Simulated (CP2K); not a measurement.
# CH2ClF (chlorofluoromethane) at PM6

What is the vertical electron affinity of CH2ClF (chlorofluoromethane) at PM6? 

Program for the calculation: CP2K 2026.2.

**What was measured.**

NIST CCCBDB quotes, for the gas: dipole moment 1.82 D.

The results are compared with them further down.

### 1 The structure to begin with

The species is CH2ClF (5 atoms), meant as a singlet with charge 0. As SMILES, `FCCl`. Geometry: relaxed at PBE0-D4/def2-TZVP.

Bond lengths: F1–C2 1.355 Å, C2–Cl3 1.766 Å, C2–H4 1.089 Å, C2–H5 1.089 Å. Angles: F1–C2–Cl3 110.5°, F1–C2–H4 109.3°, F1–C2–H5 109.3°, Cl3–C2–H4 107.8°, Cl3–C2–H5 107.8°, H4–C2–H5 112.3°.

### 2 A single-point energy at PM6

File molecule.inp:

```
&FORCE_EVAL
  METHOD Quickstep
  &DFT
    &QS
      METHOD PM6
      EPS_DEFAULT 1.0E-10
      &SE
        &COULOMB
          CUTOFF [angstrom] 50
          RC_RANGE [angstrom] 0
        &END
        &EXCHANGE
          CUTOFF [angstrom] 50
          RC_RANGE [angstrom] 0
        &END
      &END
    &END
    &POISSON
      PERIODIC NONE
      POISSON_SOLVER ANALYTIC
    &END
    ! SCF settings
    &SCF
      SCF_GUESS ATOMIC
      EPS_SCF 1.0E-06
      MAX_SCF 50
      &OT
        MINIMIZER DIIS
        PRECONDITIONER FULL_ALL
      &END
      &OUTER_SCF
        EPS_SCF 1.0E-06
        MAX_SCF 10
      &END
    &END
    &PRINT
      &MOMENTS
        PERIODIC F
        REFERENCE COM
        MAX_MOMENT 1
      &END
      &MO_CUBES
        NLUMO 3
        NHOMO -1
        WRITE_CUBE F
      &END
      &HIRSHFELD OFF
      &END
    &END
  &END
  &SUBSYS
    &CELL
      ABC 9.8 10.1 9.8
      PERIODIC NONE
    &END
    &COORD
      F     -0.970450     0.560520     0.766500
      C      0.083560     0.089320     0.058070
      Cl    -0.422970    -1.232890    -0.998060
      H      0.832130    -0.302600     0.745580
      H      0.477720     0.885670    -0.572080
    &END
    &TOPOLOGY
      &CENTER_COORDINATES
      &END
    &END
  &END
&END

&GLOBAL
  PROJECT molecule
  RUN_TYPE ENERGY
  PRINT_LEVEL MEDIUM
&END
```

On the command line:

```bash
$ OMP_NUM_THREADS=1 cp2k.psmp molecule.inp > molecule.out
```

The log of the run:

```text
CP2K| version string:                                       CP2K version 2026.2
[...]
 GLOBAL| Method name                                                        CP2K
[...]
 GLOBAL| Run type                                                         ENERGY
[...]
                             - Atoms:                                          5
[...]
                             - Spherical basis functions:                     19
[...]
 Number of electrons:                                                         20
[...]
     1 OT DIIS     0.15E+00    0.0     0.35788420       -29.8518243531 -2.99E+01
[...]
    35 OT DIIS     0.15E+00    0.0     0.00000086       -32.1696381856 -3.31E-11
  *** SCF run converged in    35 steps ***
  Core-core repulsion energy [eV]:                            938.39027568549216
  Core Hamiltonian energy [eV]:                             -1429.12946387485704
  Two-electron integral energy [eV]:                         -769.28237001210562
  Electronic energy [eV]:                                   -1813.77064888090990
  Total energy [eV]:                                         -875.38037319541775
  Atomic reference energy [eV]:                               872.76793309296261
  Heat of formation [kcal/mol]:                               -60.24430471378261
[...]
 SE_DIPOLE| Moment [Debye]         -1.67303776      -0.77405181      -0.24805035
 SE_DIPOLE| Derivative [a.u.]       0.00000000       0.00000000       0.00000000
 *** WARNING in qs_scf_post_se.F:140 :: Printing of MO cube files not ***
 *** implemented for Semi-Empirical method.                           ***
 ENERGY| Total FORCE_EVAL ( QS ) energy [hartree]            -32.169638185619291
[...]
```

It took 0.4 s on 1 thread of Arm Neoverse V2, shared host.

### 3 The doublet anion, same level

File qs.inp:

```
&GLOBAL
   PROJECT qs
   RUN_TYPE ENERGY
   PRINT_LEVEL MEDIUM
&END GLOBAL

&FORCE_EVAL
   METHOD Quickstep
   &DFT
      CHARGE -1
      MULTIPLICITY 2
      LSD T
      ! Quickstep
      &QS
         METHOD PM6
         EPS_DEFAULT 1.0E-10
         &SE
            &COULOMB
               CUTOFF [angstrom] 50
               RC_RANGE [angstrom] 0
            &END COULOMB
            &EXCHANGE
               CUTOFF [angstrom] 50
               RC_RANGE [angstrom] 0
            &END EXCHANGE
         &END SE
      &END QS
      &POISSON
         PERIODIC NONE
         POISSON_SOLVER ANALYTIC
      &END POISSON
      &SCF
         SCF_GUESS ATOMIC
         EPS_SCF 1.0E-06
         MAX_SCF 50
         &OT
            MINIMIZER DIIS
            PRECONDITIONER FULL_ALL
         &END OT
         &OUTER_SCF
            EPS_SCF 1.0E-06
            MAX_SCF 10
         &END OUTER_SCF
      &END SCF
      &PRINT
         &MOMENTS
            PERIODIC F
            REFERENCE COM
            MAX_MOMENT 1
         &END MOMENTS
         &MO_CUBES
            NLUMO 3
            NHOMO -1
            WRITE_CUBE F
         &END MO_CUBES
         &HIRSHFELD OFF
         &END HIRSHFELD
      &END PRINT
   &END DFT
   &SUBSYS
      &CELL
         ABC 9.8 10.1 9.8
         PERIODIC NONE
      &END CELL
      &COORD
         F     -0.970450     0.560520     0.766500
         C      0.083560     0.089320     0.058070
         Cl    -0.422970    -1.232890    -0.998060
         H      0.832130    -0.302600     0.745580
         H      0.477720     0.885670    -0.572080
      &END COORD
      &TOPOLOGY
         &CENTER_COORDINATES
         &END CENTER_COORDINATES
      &END TOPOLOGY
   &END SUBSYS
&END FORCE_EVAL
```

On the command line:

```bash
$ OMP_NUM_THREADS=1 cp2k.psmp -i qs.inp -o qs.out
```

The log of the run:

```text
CP2K| version string:                                       CP2K version 2026.2
[...]
 GLOBAL| Method name                                                        CP2K
[...]
 GLOBAL| Run type                                                         ENERGY
[...]
                             - Atoms:                                          5
[...]
                             - Spherical basis functions:                     19
[...]
 Number of electrons:                                                         11
[...]
     1 OT DIIS     0.15E+00    0.0     0.17661709       -30.0270614404 -3.00E+01
[...]
     4 OT DIIS     0.15E+00    0.0     0.00000049       -32.1704882460 -4.46E-10
  *** SCF run converged in     4 steps ***
  Core-core repulsion energy [eV]:                            938.39027568549216
  Core Hamiltonian energy [eV]:                             -1474.87786192614885
  Two-electron integral energy [eV]:                         -677.83183654810352
  Electronic energy [eV]:                                   -1813.79378020020067
  Total energy [eV]:                                         -875.40350451470840
  Atomic reference energy [eV]:                               872.76793309296261
  Heat of formation [kcal/mol]:                               -60.77772565096321
[...]
 SE_DIPOLE| Moment [Debye]         -0.80530398      -1.37160226      -1.02031021
 SE_DIPOLE| Derivative [a.u.]       0.00000000       0.00000000       0.00000000
 *** WARNING in qs_scf_post_se.F:140 :: Printing of MO cube files not ***
 *** implemented for Semi-Empirical method.                           ***
 ENERGY| Total FORCE_EVAL ( QS ) energy [hartree]            -32.170488245998897
[...]
```

Wall time 0.78 s (1 thread of Arm Neoverse V2, shared host).

### 4 What came out

At PM6:

| quantity | value |
| --- | --- |
| singlet CH2ClF: total energy | -32.16964 Eh |
| singlet CH2ClF: dipole moment | 1.86 D |
| singlet CH2ClF: heat of formation | -60.2 kcal/mol |
| doublet anion: total energy | -32.17049 Eh |
| doublet anion: heat of formation | -60.8 kcal/mol |
| vertical electron affinity (to the doublet anion) | 0.023 eV |

What this shows: At fixed nuclei the extra electron is bound by 0.02 eV (0.5 kcal/mol). A minimal valence basis can't be trusted even for the sign of an electron affinity. Experiment gives 1.82 D for the dipole moment (NIST CCCBDB), so the computed value is 0.04 D (2.2 %) too high.
